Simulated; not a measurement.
SnTe:
```
SnTe
1.0
    0.00000     3.11793     3.11793
    3.11793     0.00000     3.11793
    3.11793     3.11793     0.00000
Te Sn
1 1
Direct
  0.00000   0.00000   0.00000
  0.50000   0.50000   0.50000
```

Relaxed with LDA. Special points in fractions of this cell's reciprocal vectors: Γ (0.000, 0.000, 0.000); X (0.500, 0.000, 0.500); U (0.625, 0.250, 0.625); K (0.375, 0.375, 0.750); L (0.500, 0.500, 0.500); W (0.500, 0.250, 0.750).

**Question.** List the band energies nearest the Fermi level at these points for LDA in a plane-wave PAW code.

**Answer.** In eV from the Fermi level; about four levels below and three above (degenerate sets whole), none deeper than 8.9 eV; points with the same levels are listed once.

| k | below | above |
|---|---|---|
| Γ | -4.76 -2.24 -2.24 -2.24 | 3.32 3.32 3.32 |
| X | -6.64 -5.81 -3.90 -3.90 | 2.05 4.97 4.97 |
| U | -7.65 -5.40 -3.39 -2.84 | 3.03 3.07 4.15 |
| L | -8.60 -1.88 -1.88 -0.11 | 0.09 0.27 0.27 |
| W | -7.59 -5.04 -5.04 -0.85 | 0.77 4.60 4.60 |

Space group Fm-3m (rock salt). Symmetry was held in the LDA relaxation; of distortions, only those at the zone centre were tested. The measured gap is 0.30 eV (bulk gap, ARPES or transport; rounded; 0 K or low temperature; 4 K; as given in Yoichi Ando, Journal of the Physical Society of Japan (2013), arXiv:1304.5693), which this level misses. The Fermi level of a semimetal is unsure by some 0.05 eV on such meshes. Spin–orbit coupling is left out wherever it is not named.

Potentials: the later of the program's two PAW sets.
